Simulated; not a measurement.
# BS+ (triplet): one geometry, many settings

Aim: run BS+ (triplet) at one geometry under a spread of methods and options, and see what each costs and gives.

Program: an electronic-structure code, Gaussian basis. Level of theory: the settings change from run to run. These are calculated values, not measurements.

19 further runs of the same task are left out: 9 that didn't finish, 10 set aside as unsound or not needed.

## (1) What is computed

The geometry is a PBE0/def2-TZVP stationary point (not a proven minimum) of the parent state, kept for this charge and spin.

2 atoms, charge 1, spin multiplicity 3.

Atoms are counted from 1 here; the program's logs count them from 0.

Bond lengths: B1–S2 1.608 Å.

## (2) CISDT/6-31G

The input, in.yaml:

```yaml
crystal:
  periodic: [false, false, false]
  atoms:
    - {symbol: B, position_ang: [0.000000, 0.000000, 0.000000]}
    - {symbol: S, position_ang: [0.000000, 0.000000, 1.607700]}
basis:
  gaussian: {orbitals: 6-31G}
total_charge: 1
magnetization: {spin_polarized: false, initial_magnetization: 2}
correlation: {active_space: {ras: {orbitals: [3, 2, 11], electrons: 8, max_holes: 3, max_particles: 3}, fixed_orbitals: true}}
```

Command:

```console
dft run in.yaml --threads 1 --pin off --events-out ev --progress --plain --max-ram 2393MiB
```

Standard output:

```text
Functional definition: HF
  name "HF"
  cite "Fock, Z. Phys. 61, 126 (1930) doi:10.1007/BF01340294"
  parent pbe
  exchange = exact_x
  correlation = 0
266 factors; integrals over basis functions are off by at most 1.6e-4 eV
mean field evaluation 1: about -11474.1797 eV, gradient 1.4e1 eV
mean field evaluation 2: about -11474.2922 eV, gradient 1.4e1 eV
mean field evaluation 4: about -11475.6916 eV, gradient 2.2e0 eV
mean field evaluation 8: about -11475.7602 eV, gradient 1.4e-1 eV
mean field evaluation 16: about -11475.7253 eV, gradient 2.4e0 eV
mean field -11475.76043598 eV, -421.7264174726 hartree, gradient 2.0e-6 eV, S^2 2.000000; 2 other end points of the search recorded, 0 dependent functions left out
reference -11475.76043598 eV, -421.7264174726 hartree; 11, 9 occupied and 11, 13 virtual orbitals, 266 factors
state -11478.07847753 eV, -421.8116039283 hartree
Total energy: -11478.07847753 eV, -421.8116039283 hartree
```

It took 1.1 s on 1 thread of Arm Neoverse V1, shared host.

From the report: 28,056 determinants.

## (3) BCCD(T) on UHF/aug-cc-pVDZ

The input, in.yaml:

```yaml
crystal:
  periodic: [false, false, false]
  atoms:
    - {symbol: B, position_ang: [0.000000, 0.000000, 0.000000]}
    - {symbol: S, position_ang: [0.000000, 0.000000, 1.607700]}
basis:
  gaussian: {orbitals: aug-cc-pVDZ}
total_charge: 1
magnetization: {spin_polarized: true, initial_magnetization: 2}
correlation: {method: bccd_t, electrons: outside_noble_gas}
output: {forces: true}
```

Launched as before.

Standard output, shortened:

```text
Functional definition: HF
  name "HF"
  cite "Fock, Z. Phys. 61, 126 (1930) doi:10.1007/BF01340294"
  parent pbe
[...]
510 factors; integrals over basis functions are off by at most 1.1e-3 eV
[...]
mean field -11477.92059610 eV, -421.8058018925 hartree, gradient 1.5e-6 eV, S^2 2.016716; 4 other end points of the search recorded, 0 dependent functions left out
determinant -11477.92059610 eV, -421.8058018925 hartree, with singles and doubles -11482.41561264 eV, -421.9709907036 hartree
determinant -11474.55658053 eV, -421.6821766008 hartree, with singles and doubles -11479.44572628 eV, -421.8618493930 hartree
determinant -11474.42260981 eV, -421.6772532675 hartree, with singles and doubles -11479.17533278 eV, -421.8519126152 hartree
6 core orbitals not correlated: weight in the atoms' cores, before any rotation towards them, 1.000 or more for the frozen orbitals, at most 0.000 for the correlated occupied ones
reference -11477.92059610 eV, -421.8058018925 hartree; 5, 3 occupied and 39, 41 virtual orbitals, 510 factors
second order -3.82582946 eV of doubles, -0.00000000 eV of singles
cycle   1  -4.48686011 eV  change   -1.0e-1 eV  update   1.9e-2
[...]
cycle  13  -4.49576801 eV  change   -1.7e-7 eV  update   5.9e-7
perturbative correction -0.20314954 eV, -0.0074656079 hartree
[...]
Total energy: -11482.61951364 eV, -421.9784839274 hartree
Atom 0 at     0.000000     0.000000     0.000000 Å, force     0.000000    -0.000000    -5.077008 eV/Å
Atom 1 at     0.000000     0.000000     1.607700 Å, force     0.000000     0.000000     5.077008 eV/Å
Dipole moment:    -0.000000     0.000000    -0.370996 e Å
```

It took 7 s on 1 thread of Arm Neoverse V1, shared host.

From the report: ⟨S²⟩ of the determinant 2.017 (pure triplet: 2.00); correlation -4.6989 eV; largest double amplitude 0.08.

## (4) MRCISD+Q(relaxed)(4,6)/6-31G

The input, in.yaml:

```yaml
crystal:
  periodic: [false, false, false]
  atoms:
    - {symbol: B, position_ang: [0.000000, 0.000000, 0.000000]}
    - {symbol: S, position_ang: [0.000000, 0.000000, 1.607700]}
basis:
  gaussian: {orbitals: 6-31G}
total_charge: 1
magnetization: {spin_polarized: false, initial_magnetization: 2}
hamiltonian: {pseudopotentials: {relativity: scalar}}
correlation: {method: fic_mrcisd_q_relaxed, electrons: outside_noble_gas, active_space: {window: {electrons: 4, orbitals: 6}}}
```

The command is unchanged.

Standard output, shortened:

```text
Functional definition: HF
  name "HF"
  cite "Fock, Z. Phys. 61, 126 (1930) doi:10.1007/BF01340294"
  parent pbe
[...]
266 factors; integrals over basis functions are off by at most 1.6e-4 eV
[...]
mean field -11502.20663944 eV, -422.6982975237 hartree, gradient 2.0e-6 eV, S^2 2.000000; 2 other end points of the search recorded, 0 dependent functions left out
reference -11502.20663944 eV, -422.6982975237 hartree; 11, 9 occupied and 11, 13 virtual orbitals, 266 factors
state -11502.97112923 eV, -422.7263920053 hartree
contracted CI cycle   1: correlation 0.00000000 eV, 0.0000000000 hartree, residual 8.28e0 eV
contracted CI cycle   2: correlation -1.44006104 eV, -0.0529212669 hartree, residual 1.85e0 eV
contracted CI cycle   3: correlation -1.52859636 eV, -0.0561748802 hartree, residual 8.72e-1 eV
contracted CI cycle   4: correlation -1.54757649 eV, -0.0568723869 hartree, residual 4.54e-1 eV
contracted CI cycle   5: correlation -1.55350485 eV, -0.0570902503 hartree, residual 2.04e-1 eV
contracted CI cycle   6: correlation -1.55474831 eV, -0.0571359465 hartree, residual 8.93e-2 eV
contracted CI cycle   7: correlation -1.55493692 eV, -0.0571428779 hartree, residual 4.14e-2 eV
contracted CI cycle   8: correlation -1.55498092 eV, -0.0571444950 hartree, residual 2.08e-2 eV
contracted CI cycle   9: correlation -1.55499333 eV, -0.0571449510 hartree, residual 8.93e-3 eV
contracted CI cycle  10: correlation -1.55499595 eV, -0.0571450472 hartree, residual 3.86e-3 eV
contracted CI cycle  11: correlation -1.55499637 eV, -0.0571450626 hartree, residual 1.43e-3 eV
contracted CI cycle  12: correlation -1.55499643 eV, -0.0571450648 hartree, residual 5.19e-4 eV
state -11502.97112923 eV, -422.7263920053 hartree; corrected -11504.60117980 eV, -422.7862952588 hartree
Total energy: -11504.60117980 eV, -422.7862952588 hartree
Relativity: scalar
```

It took 1.5 s on 1 thread of Arm Neoverse V1, shared host.

From the report: 112 determinants; active occupations 1.94, 1.00, 0.99, 0.06, 0.02, 0.00.

## (5) CCSDT(Q)/B/6-31G

The input, in.yaml:

```yaml
crystal:
  periodic: [false, false, false]
  atoms:
    - {symbol: B, position_ang: [0.000000, 0.000000, 0.000000]}
    - {symbol: S, position_ang: [0.000000, 0.000000, 1.607700]}
basis:
  gaussian: {orbitals: 6-31G}
total_charge: 1
magnetization: {spin_polarized: true, initial_magnetization: 2}
hamiltonian: {xc: {name: PBE0}}
correlation: {method: ccsdt_q_b, electrons: all, diis_vectors: 12}
scf: {lower_state_search: off}
```

Launched as before.

Standard output, shortened:

```text
Functional definition: PBE0
  name "PBE0"
  cite "Adamo & Barone, J. Chem. Phys. 110, 6158 (1999) doi:10.1063/1.478522"
  cite "Perdew, Burke & Ernzerhof, Phys. Rev. Lett. 77, 3865 (1996) doi:10.1103/PhysRevLett.77.3865"
  parent pbe
[...]
444 factors; integrals over basis functions are off by at most 5.2e-8 eV
[...]
mean field -11491.88660118 eV, -422.3190431129 hartree, gradient 1.9e-6 eV, S^2 2.005116; 0 other end points of the search recorded, 0 dependent functions left out
reference -11475.58915276 eV, -421.7201229302 hartree; 11, 9 occupied and 11, 13 virtual orbitals, 444 factors
second order -2.13059216 eV of doubles, -0.17048823 eV of singles
cycle   1  -2.29636389 eV  change   -4.4e-3 eV  update   9.6e-2
[...]
cycle  16  -2.66394427 eV  change   -1.4e-7 eV  update   2.0e-6
perturbative correction 0.00144527 eV, 0.0000531125 hartree
Total energy: -11478.25165177 eV, -421.8179679640 hartree
Checks for a lower state left out: stability, starts, cluster_reference, orbital_swaps, neighbouring_geometries, increment
```

Wall time 14 s (1 thread of Arm Neoverse V1, shared host); peak memory 0.42 GiB.

From the report: ⟨S²⟩ of the determinant 2.005 (pure triplet: 2.00); correlation -2.6625 eV; T1 0.008; largest double amplitude 0.10. The orbitals are Kohn-Sham ones, so correlation energy and T1 don't compare with those on Hartree-Fock orbitals.

## (6) MRCISD+Q(relaxed)(4,8)/cc-pVDZ

The input, in.yaml:

```yaml
crystal:
  periodic: [false, false, false]
  atoms:
    - {symbol: B, position_ang: [0.000000, 0.000000, 0.000000]}
    - {symbol: S, position_ang: [0.000000, 0.000000, 1.607700]}
basis:
  gaussian: {orbitals: cc-pVDZ}
total_charge: 1
magnetization: {spin_polarized: false, initial_magnetization: 2}
correlation: {method: fic_mrcisd_q_relaxed, electrons: outside_noble_gas, active_space: {window: {electrons: 4, orbitals: 8}}}
```

The command is unchanged.

Standard output, shortened:

```text
Functional definition: HF
  name "HF"
  cite "Fock, Z. Phys. 61, 126 (1930) doi:10.1007/BF01340294"
  parent pbe
[...]
325 factors; integrals over basis functions are off by at most 1.3e-3 eV
[...]
mean field -11477.74458516 eV, -421.7993336099 hartree, gradient 1.0e-6 eV, S^2 2.000000; 2 other end points of the search recorded, 0 dependent functions left out
reference -11477.74458516 eV, -421.7993336099 hartree; 11, 9 occupied and 21, 23 virtual orbitals, 325 factors
state -11478.75307768 eV, -421.8363950266 hartree
contracted CI cycle   1: correlation 0.00000000 eV, 0.0000000000 hartree, residual 1.39e1 eV
contracted CI cycle   2: correlation -3.28679803 eV, -0.1207875997 hartree, residual 2.80e0 eV
contracted CI cycle   3: correlation -3.43436379 eV, -0.1262105413 hartree, residual 9.79e-1 eV
contracted CI cycle   4: correlation -3.45394853 eV, -0.1269302674 hartree, residual 4.53e-1 eV
contracted CI cycle   5: correlation -3.45843943 eV, -0.1270953049 hartree, residual 2.14e-1 eV
contracted CI cycle   6: correlation -3.45946694 eV, -0.1271330650 hartree, residual 1.04e-1 eV
contracted CI cycle   7: correlation -3.45971116 eV, -0.1271420402 hartree, residual 4.97e-2 eV
contracted CI cycle   8: correlation -3.45977455 eV, -0.1271443696 hartree, residual 2.70e-2 eV
contracted CI cycle   9: correlation -3.45979132 eV, -0.1271449857 hartree, residual 1.17e-2 eV
contracted CI cycle  10: correlation -3.45979448 eV, -0.1271451018 hartree, residual 4.73e-3 eV
contracted CI cycle  11: correlation -3.45979497 eV, -0.1271451200 hartree, residual 1.94e-3 eV
contracted CI cycle  12: correlation -3.45979505 eV, -0.1271451231 hartree, residual 9.00e-4 eV
state -11478.75307768 eV, -421.8363950266 hartree; corrected -11482.47098414 eV, -421.9730255687 hartree
Total energy: -11482.47098414 eV, -421.9730255687 hartree
```

It took 12 s on 1 thread of Arm Neoverse V1, shared host; peak memory 0.27 GiB.

From the report: 784 determinants; active occupations 1.95, 1.00, 0.99, 0.04, 0.02, 0.01, 0.00, 0.00.

## (7) CCSD(T) on UHF/pcseg-2

The input, in.yaml:

```yaml
crystal:
  periodic: [false, false, false]
  atoms:
    - {symbol: B, position_ang: [0.000000, 0.000000, 0.000000]}
    - {symbol: S, position_ang: [0.000000, 0.000000, 1.607700]}
basis:
  gaussian: {orbitals: pcseg-2}
total_charge: 1
magnetization: {spin_polarized: true, initial_magnetization: 2}
correlation: {method: ccsd_t, electrons: outside_noble_gas, diis_vectors: 2}
accuracy: high
scf: {omitted_lower_state_checks: [cluster_reference]}
output: {forces: true}
```

Launched as before.

Standard output, shortened:

```text
Functional definition: HF
  name "HF"
  cite "Fock, Z. Phys. 61, 126 (1930) doi:10.1007/BF01340294"
  parent pbe
[...]
902 factors; integrals over basis functions are off by at most 3.8e-9 eV
[...]
mean field -11478.18443227 eV, -421.8154976932 hartree, gradient 2.2e-8 eV, S^2 2.018830; 2 other end points of the search recorded, 0 dependent functions left out
6 core orbitals not correlated: weight in the atoms' cores, before any rotation towards them, 1.000 or more for the frozen orbitals, at most 0.000 for the correlated occupied ones
reference -11478.18443227 eV, -421.8154976932 hartree; 5, 3 occupied and 53, 55 virtual orbitals, 902 factors
second order -4.64289696 eV of doubles, -0.00000000 eV of singles
cycle   1  -5.10941406 eV  change   -4.7e-1 eV  update   6.7e-2
[...]
cycle  28  -5.36868064 eV  change  -4.3e-11 eV  update  7.1e-10
perturbative correction -0.26820252 eV, -0.0098562608 hartree
[...]
Total energy: -11483.82131543 eV, -422.0226493283 hartree
Atom 0 at     0.000000     0.000000     0.000000 Å, force    -0.000000     0.000000    -3.778479 eV/Å
Atom 1 at     0.000000     0.000000     1.607700 Å, force     0.000000    -0.000000     3.778479 eV/Å
Dipole moment:     0.000000     0.000000    -0.371986 e Å
Checks for a lower state left out: cluster_reference
```

It took 22 s on 1 thread of Arm Neoverse V1, shared host; peak memory 0.42 GiB.

From the report: ⟨S²⟩ of the determinant 2.019 (pure triplet: 2.00); correlation -5.6369 eV; T1 0.023; largest double amplitude 0.07.

## (8) The runs in one table

Where basis and cores are those of an earlier FCI/6-31G run (-11478.1439 eV), and the state is the same kind, the miss against it is given.

```
                                        level         correlated  functions  energy (eV)  from FCI (meV)   time
                                  CISDT/6-31G  outside noble gas         22  -11478.0785            65.4  1.1 s
                   BCCD(T) on UHF/aug-cc-pVDZ  outside noble gas         50  -11482.6195                    7 s
MRCISD+Q(relaxed)(4,6)/6-31G (relativity set)  outside noble gas         22  -11504.6012                  1.5 s
          CCSDT(Q)/B/6-31G (on PBE0 orbitals)                all         22  -11478.2517                   14 s
               MRCISD+Q(relaxed)(4,8)/cc-pVDZ  outside noble gas         32  -11482.4710                   12 s
                       CCSD(T) on UHF/pcseg-2  outside noble gas         64  -11483.8213                   22 s
```

## (9) Results

| quantity | value |
| --- | --- |
| runs | 6 |
| quickest | CISDT/6-31G, 1.1 s |
| slowest | CCSD(T) on UHF/pcseg-2, 22 s |

In words: Total energies in different bases, with other cores or another treatment of relativity can't be set against each other. CCSD(T) on UHF/pcseg-2 took 20 times as long as CISDT/6-31G; the jobs differ in more than the method.
